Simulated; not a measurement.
**CH₂FNO: one molecule under many settings**

Aim: run CH₂FNO under a spread of inputs, and see what each costs and gives.

The runs use an electronic-structure code, Gaussian basis; the settings change from run to run.

### Step 1. The geometry

The structure was relaxed beforehand with PBE0-D4 in a triple-zeta def2 set.

SMILES `N=C(O)F`, 6 atoms, charge 0, spin multiplicity 1.

Atoms are counted from 1 here; the program's logs count them from 0.

Bond lengths: N1–C2 1.249 Å, N1–H5 1.013 Å, C2–O3 1.323 Å, C2–F4 1.325 Å, O3–H6 0.965 Å. Angles: C2–N1–H5 112.0°, N1–C2–O3 125.5°, N1–C2–F4 126.0°, O3–C2–F4 108.5°, C2–O3–H6 106.6°.

### Step 2. r2SCAN/6-31++G**

Options: charge -1, multiplicity 2, finite nuclei, D4 dispersion, relativity set to none, the search for lower states set to light.

Input file in.yaml:

```yaml
crystal:
  periodic: [false, false, false]
  atoms:
    - {symbol: N, position_ang: [-0.165691, 0.942167, -0.456017]}
    - {symbol: C, position_ang: [-0.079385, -0.235402, -0.049528]}
    - {symbol: O, position_ang: [0.686018, -0.650421, 0.946664]}
    - {symbol: F, position_ang: [-0.734736, -1.278281, -0.538742]}
    - {symbol: H, position_ang: [-0.813311, 1.030498, -1.230425]}
    - {symbol: H, position_ang: [1.149105, 0.127340, 1.281847]}
basis:
  gaussian: {orbitals: "6-31++G**", nuclear_model: gaussian}
total_charge: -1
magnetization: {spin_polarized: true, initial_magnetization: 1}
hamiltonian: {xc: {name: r2SCAN}, dispersion: d4, pseudopotentials: {relativity: none}}
scf: {lower_state_search: light}
```

Started as:

```bash
dft run in.yaml --threads 2 --pin off --events-out ev --progress --plain --max-ram 4352MiB
```

What it wrote:

```text
Functional definition: r2SCAN
  name "r2SCAN"
  cite "Furness, Kaplan, Ning, Perdew & Sun, J. Phys. Chem. Lett. 11, 8208 (2020) doi:10.1021/acs.jpclett.0c02405"
  cite "Furness, Kaplan, Ning, Perdew & Sun, J. Phys. Chem. Lett. 11, 9248 (2020) doi:10.1021/acs.jpclett.0c03077"
  parent r2scan
  parameter k0 = 0.174
  parameter k1 = 0.065
  parameter a1 = 4.9479
  exchange = r2scan_x(k0 = k0, k1 = k1, a1 = a1)
  correlation = r2scan_c
822 factors; their error is unknown
mean field evaluation 1: about -7311.8259 eV, gradient 4.3e1 eV
mean field evaluation 2: about -7266.7160 eV, gradient 1.1e2 eV
mean field evaluation 4: about -7318.7132 eV, gradient 1.3e1 eV
mean field evaluation 8: about -7319.4236 eV, gradient 1.1e-1 eV
mean field evaluation 16: about -7319.3886 eV, gradient 2.4e-3 eV
mean field evaluation 32: about -7319.0579 eV, gradient 1.7e-2 eV
mean field -7319.38863387 eV, -268.9825710350 hartree, gradient 8.1e-5 eV, S^2 0.750261; 2 other end points of the search recorded, 0 dependent functions left out
reference -7319.38865918 eV, -268.9825719650 hartree; 17, 16 occupied and 71, 72 virtual orbitals, 822 factors
Total energy: -7319.40963005 eV, -268.9833426304 hartree
```

Wall time 10 s (2 threads of Arm Neoverse V2, shared host).

⟨S²⟩ 0.750.

### Step 3. B2GP-PLYP/x2c-TZVPPall

Set apart from the defaults: charge -1, multiplicity 2, high accuracy, the search for lower states set to full.

in.yaml, as its differences from that of step 2:

```diff
@@ -10,6 +10,7 @@
 basis:
-  gaussian: {orbitals: "6-31++G**", nuclear_model: gaussian}
+  gaussian: {orbitals: x2c-TZVPPall}
 total_charge: -1
 magnetization: {spin_polarized: true, initial_magnetization: 1}
-hamiltonian: {xc: {name: r2SCAN}, dispersion: d4, pseudopotentials: {relativity: none}}
-scf: {lower_state_search: light}
+hamiltonian: {xc: {name: B2GP-PLYP}}
+accuracy: high
+scf: {lower_state_search: full}
```

Same command.

What it wrote (excerpt; [...] marks lines left out):

```text
Functional definition: B2GP-PLYP
  name "B2GP-PLYP"
  cite "Karton, Tarnopolsky, Lamère, Schatz & Martin, J. Phys. Chem. A 112, 12868 (2008) doi:10.1021/jp801805p"
  cite "Becke, Phys. Rev. A 38, 3098 (1988) doi:10.1103/PhysRevA.38.3098"
  cite "Lee, Yang & Parr, Phys. Rev. B 37, 785 (1988) doi:10.1103/PhysRevB.37.785"
[...]
2638 factors; integrals over basis functions are off by at most 3.6e-9 eV
[...]
mean field -7313.23333839 eV, -268.7563680981 hartree, gradient 7.7e-8 eV, S^2 0.751273; 11 other end points of the search recorded, 0 dependent functions left out
4 core orbitals not correlated: weight in the atoms' cores, before any rotation towards them, 1.000 or more for the frozen orbitals, at most 0.000 for the correlated occupied ones
reference -7313.23335484 eV, -268.7563687029 hartree; 13, 12 occupied and 135, 136 virtual orbitals, 2638 factors
second order -26.88292045 eV of doubles, -0.00000000 eV of singles
Total energy: -7322.91120621 eV, -269.1120231806 hartree
Relativity: scalar
```

Wall time 53 s (2 threads of Arm Neoverse V2, shared host); peak memory 0.73 GiB.

⟨S²⟩ 0.751.

### Step 4. CCSDT/STO-3G

in.yaml, as its differences from that of step 3:

```diff
@@ -10,7 +10,4 @@
 basis:
-  gaussian: {orbitals: x2c-TZVPPall}
-total_charge: -1
-magnetization: {spin_polarized: true, initial_magnetization: 1}
-hamiltonian: {xc: {name: B2GP-PLYP}}
-accuracy: high
-scf: {lower_state_search: full}
+  gaussian: {orbitals: STO-3G}
+hamiltonian: {xc: {name: HF}}
+correlation: {method: ccsdt}
```

Same command.

What it wrote (excerpt; [...] marks lines left out):

```text
Functional definition: HF
  name "HF"
  cite "Fock, Z. Phys. 61, 126 (1930) doi:10.1007/BF01340294"
  parent pbe
[...]
415 factors; integrals over basis functions are off by at most 5.0e-8 eV
[...]
mean field -7187.69421389 eV, -264.1428903662 hartree, gradient 1.1e-6 eV, S^2 0.000000; 0 other end points of the search recorded, 0 dependent functions left out
4 core orbitals not correlated: weight in the atoms' cores, before any rotation towards them, 1.000 or more for the frozen orbitals, at most 0.000 for the correlated occupied ones
reference -7187.69421389 eV, -264.1428903662 hartree; 12, 12 occupied and 6, 6 virtual orbitals, 415 factors
second order -4.51874577 eV of doubles, -0.00000000 eV of singles
cycle   1  -5.01588036 eV  change   -5.0e-1 eV  update   8.9e-2
[...]
cycle  12  -5.56131553 eV  change   -8.5e-7 eV  update   2.8e-6
Total energy: -7193.25552941 eV, -264.3472649422 hartree
```

Wall time 0.3 s (2 threads of Arm Neoverse V2, shared host).

T1 0.010.

### Step 5. PBE0/aug-cc-pVTZ

This run has a point charge of 1.00 e beside it, D4 dispersion.

in.yaml, as its differences from that of step 4:

```diff
@@ -10,4 +10,4 @@
 basis:
-  gaussian: {orbitals: STO-3G}
-hamiltonian: {xc: {name: HF}}
-correlation: {method: ccsdt}
+  gaussian: {orbitals: aug-cc-pVTZ, point_charges: [{charge: 1.00, position_ang: [4.616, -0.105, -0.302]}]}
+hamiltonian: {xc: {name: PBE0}, dispersion: d4}
+output: {forces: true}
```

The command is unchanged.

What it wrote (excerpt; [...] marks lines left out):

```text
Functional definition: PBE0
  name "PBE0"
  cite "Adamo & Barone, J. Chem. Phys. 110, 6158 (1999) doi:10.1063/1.478522"
  cite "Perdew, Burke & Ernzerhof, Phys. Rev. Lett. 77, 3865 (1996) doi:10.1103/PhysRevLett.77.3865"
  parent pbe
[...]
960 factors; their error is unknown
[...]
mean field -7318.59543388 eV, -268.9534214728 hartree, gradient 5.8e-5 eV, S^2 0.000000; 0 other end points of the search recorded, 0 dependent functions left out
[...]
reference -7318.59547142 eV, -268.9534228526 hartree; 16, 16 occupied and 214, 214 virtual orbitals, 960 factors
Total energy: -7318.65404038 eV, -268.9555752221 hartree
Atom 0 at    -0.165691     0.942167    -0.456017 Å, force     0.280063    -0.104067     0.016627 eV/Å
Atom 1 at    -0.079385    -0.235402    -0.049528 Å, force    -0.628220    -0.019388    -0.502732 eV/Å
Atom 2 at     0.686018    -0.650421     0.946664 Å, force     0.616072    -0.065179     0.229732 eV/Å
Atom 3 at    -0.734736    -1.278281    -0.538742 Å, force     0.147692     0.145733     0.142133 eV/Å
Atom 4 at    -0.813311     1.030498    -1.230425 Å, force    -0.039001     0.056028     0.027578 eV/Å
Atom 5 at     1.149105     0.127340     1.281847 Å, force    -0.364112     0.006873     0.137259 eV/Å
Dipole moment:    -0.097136     0.088377     0.034563 e Å
```

Wall time 3.5 s (2 threads of Arm Neoverse V2, shared host); peak memory 0.49 GiB.

Largest force 0.805 eV/Å, dipole 0.65 D.

### Step 6. B2GP-PLYP/def2-mTZVPP

Set apart from the defaults: the search for lower states set to full.

in.yaml, as its differences from that of step 5:

```diff
@@ -10,4 +10,5 @@
 basis:
-  gaussian: {orbitals: aug-cc-pVTZ, point_charges: [{charge: 1.00, position_ang: [4.616, -0.105, -0.302]}]}
-hamiltonian: {xc: {name: PBE0}, dispersion: d4}
+  gaussian: {orbitals: def2-mTZVPP}
+hamiltonian: {xc: {name: B2GP-PLYP}}
+scf: {lower_state_search: full}
 output: {forces: true}
```

The command is unchanged.

What it wrote (excerpt; [...] marks lines left out):

```text
Functional definition: B2GP-PLYP
  name "B2GP-PLYP"
  cite "Karton, Tarnopolsky, Lamère, Schatz & Martin, J. Phys. Chem. A 112, 12868 (2008) doi:10.1021/jp801805p"
  cite "Becke, Phys. Rev. A 38, 3098 (1988) doi:10.1103/PhysRevA.38.3098"
  cite "Lee, Yang & Parr, Phys. Rev. B 37, 785 (1988) doi:10.1103/PhysRevB.37.785"
[...]
910 factors; integrals over basis functions are off by at most 9.5e-4 eV
[...]
mean field -7310.73581305 eV, -268.6645857349 hartree, gradient 6.3e-6 eV, S^2 0.000000; 0 other end points of the search recorded, 0 dependent functions left out
4 core orbitals not correlated: weight in the atoms' cores, before any rotation towards them, 1.000 or more for the frozen orbitals, at most 0.000 for the correlated occupied ones
reference -7310.73588969 eV, -268.6645885512 hartree; 12, 12 occupied and 85, 85 virtual orbitals, 910 factors
second order -22.90404592 eV of doubles, -0.00000000 eV of singles
[...]
Total energy: -7318.98134622 eV, -268.9676034898 hartree
Atom 0 at    -0.165691     0.942167    -0.456017 Å, force    -0.058489     0.234714    -0.128665 eV/Å
Atom 1 at    -0.079385    -0.235402    -0.049528 Å, force    -0.006117     0.203847    -0.060059 eV/Å
Atom 2 at     0.686018    -0.650421     0.946664 Å, force     0.203988    -0.114771     0.266545 eV/Å
Atom 3 at    -0.734736    -1.278281    -0.538742 Å, force    -0.202306    -0.317237    -0.152233 eV/Å
Atom 4 at    -0.813311     1.030498    -1.230425 Å, force     0.036339    -0.010877     0.044770 eV/Å
Atom 5 at     1.149105     0.127340     1.281847 Å, force     0.026586     0.004323     0.029641 eV/Å
Dipole moment:     0.060662     0.098937     0.044727 e Å
```

Wall time 3.7 s (2 threads of Arm Neoverse V2, shared host).

Largest force 0.406 eV/Å, dipole 0.60 D.

### Step 7. BCCD(T)/6-31G

Set apart from the defaults: a point charge of 2.00 e beside it, the search for lower states set to light.

in.yaml, as its differences from that of step 6:

```diff
@@ -10,5 +10,5 @@
 basis:
-  gaussian: {orbitals: def2-mTZVPP}
-hamiltonian: {xc: {name: B2GP-PLYP}}
-scf: {lower_state_search: full}
-output: {forces: true}
+  gaussian: {orbitals: 6-31G, point_charges: [{charge: 2.00, position_ang: [5.395, -0.419, -0.411]}]}
+hamiltonian: {xc: {name: HF}}
+correlation: {method: bccd_t}
+scf: {lower_state_search: light}
```

The command is unchanged.

What it wrote (excerpt; [...] marks lines left out):

```text
Functional definition: HF
  name "HF"
  cite "Fock, Z. Phys. 61, 126 (1930) doi:10.1007/BF01340294"
  parent pbe
[...]
473 factors; integrals over basis functions are off by at most 2.3e-4 eV
[...]
mean field -7283.10748624 eV, -267.6492634518 hartree, gradient 2.4e-6 eV, S^2 0.000000; 0 other end points of the search recorded, 0 dependent functions left out
4 core orbitals not correlated: weight in the atoms' cores, before any rotation towards them, 1.000 or more for the frozen orbitals, at most 0.000 for the correlated occupied ones
reference -7283.10748624 eV, -267.6492634518 hartree; 12, 12 occupied and 24, 24 virtual orbitals, 473 factors
second order -11.93285405 eV of doubles, -0.00000000 eV of singles
cycle   1  -11.71989313 eV  change    2.1e-1 eV  update   9.4e-2
[...]
cycle   9  -12.15807022 eV  change   -2.0e-5 eV  update   1.9e-5
perturbative correction -0.35012923 eV, -0.0128670120 hartree
Total energy: -7295.61568570 eV, -268.1089313035 hartree
```

It took 0.4 s on 2 threads of Arm Neoverse V2, shared host.

### Step 8. LC-wPBE/cc-pVTZ-DK

Set apart from the defaults: multiplicity 3, restricted open-shell orbitals, atoms shaken by 0.15 Å, finite nuclei, the search for lower states set to light.

Input file in.yaml:

```yaml
crystal:
  periodic: [false, false, false]
  atoms:
    - {symbol: N, position_ang: [-0.156210, 1.120389, -0.424428]}
    - {symbol: C, position_ang: [0.072989, 0.021991, -0.049249]}
    - {symbol: O, position_ang: [0.658805, -0.646295, 0.916045]}
    - {symbol: F, position_ang: [-0.898411, -1.132458, -0.629596]}
    - {symbol: H, position_ang: [-0.822905, 1.156769, -1.215458]}
    - {symbol: H, position_ang: [0.985964, 0.090291, 1.210646]}
basis:
  gaussian: {orbitals: cc-pVTZ-DK, nuclear_model: gaussian}
magnetization: {spin_polarized: false, initial_magnetization: 2}
hamiltonian: {xc: {name: LC-wPBE}}
scf: {lower_state_search: light}
output: {forces: true}
```

Launched as before.

What it wrote (excerpt; [...] marks lines left out):

```text
Functional definition: LC-wPBE
  name "LC-wPBE"
  cite "Vydrov & Scuseria, J. Chem. Phys. 125, 234109 (2006) doi:10.1063/1.2409292"
  cite "Heyd & Scuseria, J. Chem. Phys. 120, 7274 (2004) doi:10.1063/1.1668634"
  cite "Ernzerhof & Perdew, J. Chem. Phys. 109, 3313 (1998) doi:10.1063/1.476928"
  cite "Perdew, Burke & Ernzerhof, Phys. Rev. Lett. 77, 3865 (1996) doi:10.1103/PhysRevLett.77.3865"
  parent pbe
[...]
776 factors; their error is unknown
212 factors; integrals over basis functions are off by at most 1.8e-5 eV
[...]
mean field -7318.42610212 eV, -268.9471986454 hartree, gradient 2.1e-5 eV, S^2 2.000000; 2 other end points of the search recorded, 0 dependent functions left out
[...]
reference -7318.42610212 eV, -268.9471986455 hartree; 17, 15 occupied and 131, 133 virtual orbitals, 776 factors
Total energy: -7318.42610212 eV, -268.9471986455 hartree
Relativity: scalar
Atom 0 at    -0.156210     1.120389    -0.424428 Å, force    -5.139414    15.961735    -3.539532 eV/Å
Atom 1 at     0.072989     0.021991    -0.049249 Å, force     1.723672   -21.300712    -2.002391 eV/Å
Atom 2 at     0.658805    -0.646295     0.916045 Å, force    -3.143633    -3.941015    -1.346525 eV/Å
Atom 3 at    -0.898411    -1.132458    -0.629596 Å, force     0.863474     2.820940     1.290620 eV/Å
Atom 4 at    -0.822905     1.156769    -1.215458 Å, force     1.042172     0.127261     0.463847 eV/Å
Atom 5 at     0.985964     0.090291     1.210646 Å, force     4.653728     6.331791     5.133981 eV/Å
Dipole moment:     0.182466     0.588819     0.118519 e Å
```

Run time: 9 s. Hardware: 2 threads of Arm Neoverse V2, shared host.

Largest force 21.464 eV/Å, dipole 3.02 D.

### Step 9. r2SCAN0/6-31G*

This run has coordinates scaled by 1.12, high accuracy.

Input file in.yaml:

```yaml
crystal:
  periodic: [false, false, false]
  atoms:
    - {symbol: N, position_ang: [-0.185574, 1.055227, -0.510739]}
    - {symbol: C, position_ang: [-0.088912, -0.263651, -0.055472]}
    - {symbol: O, position_ang: [0.768340, -0.728471, 1.060264]}
    - {symbol: F, position_ang: [-0.822904, -1.431675, -0.603391]}
    - {symbol: H, position_ang: [-0.910909, 1.154158, -1.378076]}
    - {symbol: H, position_ang: [1.286997, 0.142621, 1.435669]}
basis:
  gaussian: {orbitals: "6-31G*"}
hamiltonian: {xc: {name: r2SCAN0}}
accuracy: high
```

Same command.

What it wrote (excerpt; [...] marks lines left out):

```text
Functional definition: r2SCAN0
  name "r2SCAN0"
  cite "Bursch, Neugebauer, Ehlert & Grimme, J. Chem. Phys. 156, 134105 (2022) doi:10.1063/5.0086040"
  cite "Furness, Kaplan, Ning, Perdew & Sun, J. Phys. Chem. Lett. 11, 8208 (2020) doi:10.1021/acs.jpclett.0c02405"
  cite "Furness, Kaplan, Ning, Perdew & Sun, J. Phys. Chem. Lett. 11, 9248 (2020) doi:10.1021/acs.jpclett.0c03077"
  parent r2scan
[...]
1356 factors; integrals over basis functions are off by at most 3.3e-9 eV
[...]
mean field -7316.06539300 eV, -268.8604441854 hartree, gradient 2.2e-8 eV, S^2 0.000000; 0 other end points of the search recorded, 0 dependent functions left out
reference -7316.06539327 eV, -268.8604441953 hartree; 16, 16 occupied and 48, 48 virtual orbitals, 1356 factors
Total energy: -7316.06539327 eV, -268.8604441953 hartree
```

It took 2.7 s on 2 threads of Arm Neoverse V2, shared host.

### Step 10. B97M-V/def2-SVP

Set apart from the defaults: charge +1, multiplicity 2.

Input file in.yaml:

```yaml
crystal:
  periodic: [false, false, false]
  atoms:
    - {symbol: N, position_ang: [-0.165691, 0.942167, -0.456017]}
    - {symbol: C, position_ang: [-0.079385, -0.235402, -0.049528]}
    - {symbol: O, position_ang: [0.686018, -0.650421, 0.946664]}
    - {symbol: F, position_ang: [-0.734736, -1.278281, -0.538742]}
    - {symbol: H, position_ang: [-0.813311, 1.030498, -1.230425]}
    - {symbol: H, position_ang: [1.149105, 0.127340, 1.281847]}
basis:
  gaussian: {orbitals: def2-SVP}
total_charge: 1
magnetization: {spin_polarized: true, initial_magnetization: 1}
hamiltonian: {xc: {name: B97M-V}}
output: {forces: true}
```

Launched as before.

What it wrote (excerpt; [...] marks lines left out):

```text
Functional definition: B97M-V
  name "B97M-V"
  cite "Mardirossian & Head-Gordon, J. Chem. Phys. 142, 074111 (2015) doi:10.1063/1.4907719"
  cite "Becke, J. Chem. Phys. 107, 8554 (1997) doi:10.1063/1.475007"
  cite "Vydrov & Van Voorhis, J. Chem. Phys. 133, 244103 (2010) doi:10.1063/1.3521275"
  # Of w^i u^j: cxij and so on, Table III.
[...]
  gx(w, u) = cx00 + cx01*u + cx02*u^2 + (cx10 + cx11*u)*w
  gss(w, u) = css00 + css02*u^2 + css10*w + (css32*w^3 + css42*w^4)*u^2
  gos(w, u) = cos00 + cos01*u + cos03*u^3 + cos10*w + cos32*w^3*u^2
[...]
      + integral(e_c_pw_mod_opposite_spin*gos(b97_w_opposite, b97_u_opposite)) + vv10(b, c)
737 factors; their error is unknown
[...]
mean field -7304.47864248 eV, -268.4346389579 hartree, gradient 9.2e-6 eV, S^2 0.759067; 3 other end points of the search recorded, 0 dependent functions left out
[...]
reference -7304.47866741 eV, -268.4346398740 hartree; 16, 15 occupied and 50, 51 virtual orbitals, 737 factors
Total energy: -7304.47866741 eV, -268.4346398740 hartree
Atom 0 at    -0.165691     0.942167    -0.456017 Å, force     0.053145     4.051777    -0.992953 eV/Å
Atom 1 at    -0.079385    -0.235402    -0.049528 Å, force     0.391393    -8.061156     2.551687 eV/Å
Atom 2 at     0.686018    -0.650421     0.946664 Å, force    -1.526358     1.140872    -2.067669 eV/Å
Atom 3 at    -0.734736    -1.278281    -0.538742 Å, force     0.818444     1.979660     0.434314 eV/Å
Atom 4 at    -0.813311     1.030498    -1.230425 Å, force    -0.419705     0.386825    -0.587226 eV/Å
Atom 5 at     1.149105     0.127340     1.281847 Å, force     0.683081     0.502021     0.661848 eV/Å
Dipole moment:     0.134439     0.558901     0.010729 e Å
```

Wall time 8 s (2 threads of Arm Neoverse V2, shared host).

Largest force 8.464 eV/Å, ⟨S²⟩ 0.759.

### Step 11. All runs side by side

```csv
level,charge,multiplicity,geometry,functions,energy (eV),time
r2SCAN/6-31++G**,-1,2,relaxed,88,-7319.410,10 s
B2GP-PLYP/x2c-TZVPPall,-1,2,relaxed,152,-7322.911,53 s
CCSDT/STO-3G,0,1,relaxed,22,-7193.256,0.3 s
PBE0/aug-cc-pVTZ,0,1,"relaxed, point charge",230,-7318.654,3.5 s
B2GP-PLYP/def2-mTZVPP,0,1,relaxed,101,-7318.981,3.7 s
BCCD(T)/6-31G,0,1,"relaxed, point charge",40,-7295.616,0.4 s
LC-wPBE/cc-pVTZ-DK,0,3,shaken,148,-7318.426,9 s
r2SCAN0/6-31G*,0,1,scaled,64,-7316.065,2.7 s
B97M-V/def2-SVP,1,2,relaxed,66,-7304.479,8 s
```

### Step 12. Results

```
                                         quantity                         value
                                             runs                             9
                                         quickest           CCSDT/STO-3G, 0.3 s
                                          slowest  B2GP-PLYP/x2c-TZVPPall, 53 s
spread of total energies, same state and geometry                      125.7 eV
```

**Reading.** Run time spans a factor of 175, from CCSDT/STO-3G to B2GP-PLYP/x2c-TZVPPall. The jobs differ in tasks and options as well as level. Total energies at one charge and spin differ by 126 eV between levels, so only differences within one level mean anything. At the PBE0-D4/def2-TZVP geometry and in the same state, runs without warnings or point charges leave forces up to 0.41 eV/Å (B2GP-PLYP/def2-mTZVPP).
